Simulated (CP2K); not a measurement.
# CS2 (carbon disulfide) at MP2/cc-pVTZ

What is the energy change on altering one bond length of CS2 (carbon disulfide) at MP2/cc-pVTZ? 

The results are computed with CP2K 2026.2.

2 further runs of the same task are left out: 1 that didn't finish, 1 set aside as unsound or not needed.

**What is known from experiment.**

Electron diffraction from laser-aligned molecules in a helium-seeded jet, at a rotational temperature near 30 K, gives a C–S distance of $1.53 \pm 0.03$ Å and an S–S distance of $3.11 \pm 0.03$ Å, consistent with the electronic ground state [1]. Twice the first equals the second within the errors, as a linear molecule requires.

Infrared spectroscopy places the antisymmetric stretch of $^{13}\mathrm{CS_2}$, formed in an irradiated ice of $^{13}\mathrm{C}^{18}\mathrm{O}$ and $\mathrm{CS_2}$ at 7 K, at $1468\ \mathrm{cm^{-1}}$ [2]. The heavier carbon alone lowers this mode by roughly $50\ \mathrm{cm^{-1}}$.

Ultraviolet absorption of jet-cooled vapour, quoted from earlier work, gives $392\ \mathrm{cm^{-1}}$ for the symmetric stretch and $426\ \mathrm{cm^{-1}}$ for the bend of the bent excited state $^1B_2(^1\Sigma_u^+)$ [3]. Quantum beats in time-resolved photoelectron imaging give level spacings of $386 \pm 17$ and $424 \pm 17\ \mathrm{cm^{-1}}$ for the same modes [3], in agreement with absorption. An earlier two-photon study put the antisymmetric stretch of this state at $1567\ \mathrm{cm^{-1}}$ [3]. This value needs caution: the same band was not observed in one-photon absorption, and it exceeds the ground-state value although excitation weakens the bonds.

Hard X-ray photoelectron spectroscopy of the gas reaches states with two 1s holes on one atom and an electron promoted to an empty orbital. Relative to the neutral ground state, a peak at about $639.0 \pm 0.7$ eV is essentially C $1s^{-2}(7\sigma_g^*)$, and one at about $5148.0 \pm 0.7$ eV is assigned to S $1s^{-2}(5\pi^*)$, though it may comprise two states [4]. For the sulphur state, relativity raises the energy by far more than the quoted uncertainty.

Sources

[1] "Imaging of Alignment, Deformation and Dissociation of CS2 Molecules using Ultrafast Electron Diffraction" (2014, arXiv:1410.6429)
[2] "Ice origins of OCS and chemistry of CS2-bearing ice mantles" (2024, arXiv:2410.07736)
[3] "Excited-State Dynamics of CS2 Studied by Photoelectron Imaging with a Time Resolution of 22 fs" (2011, doi:10.1002/asia.201100458)
[4] "Cationic double K-hole pre-edge states of CS2 and SF6" (2017, doi:10.1038/s41598-017-13607-6)

The runs below aren't set against these values.

### 1 The molecule

The species is CS2 (3 atoms), meant as a singlet with charge 0. As SMILES, `S=C=S`. Geometry: relaxed at PBE0-D4/def2-TZVP.

Bond lengths: S1–C2 1.548 Å, C2–S3 1.548 Å. Angles: S1–C2–S3 180.0°.

### 2 The energy at MP2/cc-pVTZ

Input file molecule.inp:

```
&FORCE_EVAL
 METHOD Quickstep
 &DFT
  BASIS_SET_FILE_NAME ./cc_pvtz.basis
  POTENTIAL_FILE_NAME POTENTIAL
  &QS
   METHOD GAPW
   EPS_DEFAULT 1.0E-10
  &END QS
  &MGRID
   CUTOFF 280
   REL_CUTOFF 50
   NGRIDS 4
  &END MGRID
  &POISSON
   PERIODIC NONE
   POISSON_SOLVER MULTIPOLE
  &END POISSON
  &SCF
   SCF_GUESS ATOMIC
   EPS_SCF 1.0E-07
   MAX_SCF 100
   ADDED_MOS 5
   &DIAGONALIZATION
    ALGORITHM STANDARD
   &END DIAGONALIZATION
   &MIXING
    METHOD DIRECT_P_MIXING
    ALPHA 0.4
   &END MIXING
  &END SCF
  &XC
   &XC_FUNCTIONAL NONE
   &END XC_FUNCTIONAL
   &HF
    FRACTION 1
    &SCREENING
     EPS_SCHWARZ 1.0E-10
    &END SCREENING
    &MEMORY
     MAX_MEMORY 1050
    &END MEMORY
   &END HF
   &WF_CORRELATION
    &MP2
     METHOD DIRECT_CANONICAL
    &END MP2
    MEMORY 900
   &END WF_CORRELATION
  &END XC
  &PRINT
   &MOMENTS
    PERIODIC F
    REFERENCE COM
    MAX_MOMENT 1
   &END MOMENTS
   &MO ON
    ENERGIES T
    OCCUPATION_NUMBERS T
    NDIGITS 6
    &EACH
     QS_SCF 0
    &END EACH
    ADD_LAST NUMERIC
   &END MO
   &LOWDIN ON
   &END LOWDIN
   &HIRSHFELD OFF
   &END HIRSHFELD
  &END PRINT
 &END DFT
 &SUBSYS
  &CELL
   ABC 9.7 7.3 8.5
   PERIODIC NONE
  &END CELL
  &COORD
   S      6.207000     3.494000     4.979100
   C      4.850000     3.650000     4.250000
   S      3.493000     3.806000     3.520900
  &END COORD
  &KIND S
   BASIS_SET cc-pVTZ
   POTENTIAL ALL
   LEBEDEV_GRID 194
   RADIAL_GRID 100
  &END KIND
  &KIND C
   BASIS_SET cc-pVTZ
   POTENTIAL ALL
   LEBEDEV_GRID 194
   RADIAL_GRID 100
  &END KIND
 &END SUBSYS
&END FORCE_EVAL

&GLOBAL
 PROJECT molecule
 RUN_TYPE ENERGY
 PRINT_LEVEL MEDIUM
&END GLOBAL
```

Started as:

```console
$ OMP_NUM_THREADS=1 cp2k.psmp -i molecule.inp -o molecule.out
```

Standard output:

```text
CP2K| version string:                                       CP2K version 2026.2
[...]
 GLOBAL| Method name                                                        CP2K
[...]
 GLOBAL| Run type                                                         ENERGY
[...]
 DFT| Spin restricted Kohn-Sham (RKS) calculation                            RKS
 DFT| Multiplicity                                                             1
[...]
 DFT| Charge                                                                   0
[...]
 QS| Method:                                                                GAPW
[...]
 QS| Density cutoff [a.u.]:                                                140.0
[...]
 QS| Relative density cutoff [a.u.]:                                        25.0
[...]
                             - Atoms:                                          3
[...]
                             - Spherical basis functions:                     98
[...]
 Number of electrons:                                                         38
[...]
     1 P_Mix/Diag. 0.40E+00   31.9     0.49902742      -833.5938790275 -8.34E+02
[...]
    15 DIIS/Diag.  0.74E-07    0.3     0.00000008      -832.9670989945 -5.68E-13
  *** SCF run converged in    15 steps ***
[...]
  Overlap energy of the core charge distribution:               0.00000548590364
  Self energy of the core charge distribution:               -372.99973087673129
  Core Hamiltonian energy:                                   -464.51451445543591
  Hartree energy:                                              62.44684217865532
  Exchange-correlation energy:                                  0.00000000000000
  Hartree-Fock Exchange energy:                               -55.20191837922692
[...]
                     Mulliken Population Analysis
 #  Atom  Element  Kind  Atomic population                           Net charge
       1     S        1         16.034761                             -0.034761
       2     C        2          5.930477                              0.069523
       3     S        1         16.034761                             -0.034761
 # Total charge                             38.000000                 -0.000000
[...]
  Dipole moment [Debye]
    X=  0.3164146E-09 Y= -0.2527298E-10 Z=  0.2163792E-09  Total=      0.0000000
[...]
 ENERGY| Total FORCE_EVAL ( QS ) energy [hartree]           -833.545592030116723
[...]
```

It took 74 s on 1 thread of Arm Neoverse V2, shared host; peak memory 0.46 GiB.

### 3 The distorted shape, same level

Input file mol.inp:

```
&FORCE_EVAL
  METHOD Quickstep
  &DFT
    BASIS_SET_FILE_NAME ./cc_pvtz.basis
    POTENTIAL_FILE_NAME POTENTIAL
    CHARGE 0
    MULTIPLICITY 1
    ! Quickstep
    &QS
      METHOD GAPW
      EPS_DEFAULT 1.0E-10
    &END QS
    ! plane-wave cutoff in Ry
    &MGRID
      CUTOFF 280
      REL_CUTOFF 50
      NGRIDS 4
    &END MGRID
    &POISSON
      PERIODIC NONE
      POISSON_SOLVER MULTIPOLE
    &END POISSON
    ! SCF settings
    &SCF
      SCF_GUESS ATOMIC
      EPS_SCF 1.0E-07
      MAX_SCF 100
      ADDED_MOS 5
      &DIAGONALIZATION
        ALGORITHM STANDARD
      &END DIAGONALIZATION
      &MIXING
        METHOD DIRECT_P_MIXING
        ALPHA 0.4
      &END MIXING
    &END SCF
    ! functional
    &XC
      &XC_FUNCTIONAL NONE
      &END XC_FUNCTIONAL
      ! exact exchange
      &HF
        FRACTION 1
        &SCREENING
          EPS_SCHWARZ 1.0E-10
          SCREEN_ON_INITIAL_P F
        &END SCREENING
        &INTERACTION_POTENTIAL
          POTENTIAL_TYPE COULOMB
        &END INTERACTION_POTENTIAL
        &MEMORY
          MAX_MEMORY 1050
        &END MEMORY
      &END HF
      ! correlation from orbitals
      &WF_CORRELATION
        &MP2
          METHOD DIRECT_CANONICAL
        &END MP2
        MEMORY 900
      &END WF_CORRELATION
    &END XC
    &PRINT
      &MOMENTS
        PERIODIC F
        REFERENCE COM
        MAX_MOMENT 1
      &END MOMENTS
      &MO ON
        ENERGIES T
        OCCUPATION_NUMBERS T
        NDIGITS 6
        &EACH
          QS_SCF 0
        &END EACH
        ADD_LAST NUMERIC
      &END MO
      &LOWDIN ON
      &END LOWDIN
      &HIRSHFELD OFF
      &END HIRSHFELD
    &END PRINT
  &END DFT
  ! structure
  &SUBSYS
    ! vacuum box
    &CELL
      ABC [angstrom] 9.9 7.3 8.6
      PERIODIC NONE
    &END CELL
    &COORD
      S      1.560553    -0.179400     0.838467
      C      0.000000     0.000000     0.000000
      S     -1.357000     0.156000    -0.729100
    &END COORD
    &TOPOLOGY
      &CENTER_COORDINATES
      &END CENTER_COORDINATES
    &END TOPOLOGY
    &KIND S
      BASIS_SET cc-pVTZ
      POTENTIAL ALL
      LEBEDEV_GRID 194
      RADIAL_GRID 100
    &END KIND
    &KIND C
      BASIS_SET cc-pVTZ
      POTENTIAL ALL
      LEBEDEV_GRID 194
      RADIAL_GRID 100
    &END KIND
  &END SUBSYS
&END FORCE_EVAL

&GLOBAL
  PROJECT_NAME mol
  RUN_TYPE ENERGY
  PRINT_LEVEL MEDIUM
&END GLOBAL
```

Started as:

```console
$ OMP_NUM_THREADS=1 cp2k.psmp mol.inp > mol.out
```

Standard output:

```text
CP2K| version string:                                       CP2K version 2026.2
[...]
 GLOBAL| Method name                                                        CP2K
[...]
 GLOBAL| Run type                                                         ENERGY
[...]
 DFT| Spin restricted Kohn-Sham (RKS) calculation                            RKS
 DFT| Multiplicity                                                             1
[...]
 DFT| Charge                                                                   0
[...]
 QS| Method:                                                                GAPW
[...]
 QS| Density cutoff [a.u.]:                                                140.0
[...]
 QS| Relative density cutoff [a.u.]:                                        25.0
[...]
                             - Atoms:                                          3
[...]
                             - Spherical basis functions:                     98
[...]
 Number of electrons:                                                         38
[...]
     1 P_Mix/Diag. 0.40E+00   30.6     0.55305425      -833.2032593215 -8.33E+02
[...]
    25 DIIS/Diag.  0.49E-07    0.3     0.00000002      -832.9310754491  6.82E-13
  *** SCF run converged in    25 steps ***
[...]
  Overlap energy of the core charge distribution:               0.00000276330795
  Self energy of the core charge distribution:               -372.99973087673129
  Core Hamiltonian energy:                                   -464.83443301824673
  Hartree energy:                                              62.77103639681784
  Exchange-correlation energy:                                  0.00000000000000
  Hartree-Fock Exchange energy:                               -55.07557995841324
[...]
                     Mulliken Population Analysis
 #  Atom  Element  Kind  Atomic population                           Net charge
       1     S        1         16.170320                             -0.170320
       2     C        2          5.892188                              0.107812
       3     S        1         15.937493                              0.062507
 # Total charge                             38.000000                  0.000000
[...]
  Dipole moment [Debye]
    X= -0.1788551E+01 Y=  0.2102895E+00 Z= -0.9689693E+00  Total=      2.0450031
[...]
 ENERGY| Total FORCE_EVAL ( QS ) energy [hartree]           -833.512639686496186
[...]
```

It took 73 s on 1 thread of Arm Neoverse V2, shared host; peak memory 0.46 GiB.

### 4 Summary of results

At MP2/cc-pVTZ:

| quantity | value |
| --- | --- |
| first shape: total energy | -833.54559 Eh |
| first shape: dipole moment (of the density that the program reports) | 0.00 D |
| first shape: HOMO energy (Hartree–Fock orbitals) | -10.02 eV |
| first shape: LUMO energy (Hartree–Fock orbitals) | 1.58 eV |
| first shape: HOMO–LUMO gap (Hartree–Fock orbitals) | 11.60 eV |
| first shape: correlation energy | -578.5 mEh |
| distorted shape: total energy | -833.51264 Eh |
| distorted shape: dipole moment (of the density that the program reports) | 2.05 D |
| distorted shape: HOMO energy (Hartree–Fock orbitals) | -9.90 eV |
| distorted shape: LUMO energy (Hartree–Fock orbitals) | 0.97 eV |
| distorted shape: HOMO–LUMO gap (Hartree–Fock orbitals) | 10.87 eV |
| distorted shape: correlation energy | -581.6 mEh |
| energy change with the S1–C2 bond stretched from 1.548 to 1.781 Å | 0.897 eV |

With the S1–C2 bond stretched from 1.548 to 1.781 Å the energy rises by 0.90 eV (20.7 kcal/mol). The first shape isn't relaxed at this level, so the change isn't measured from a minimum.
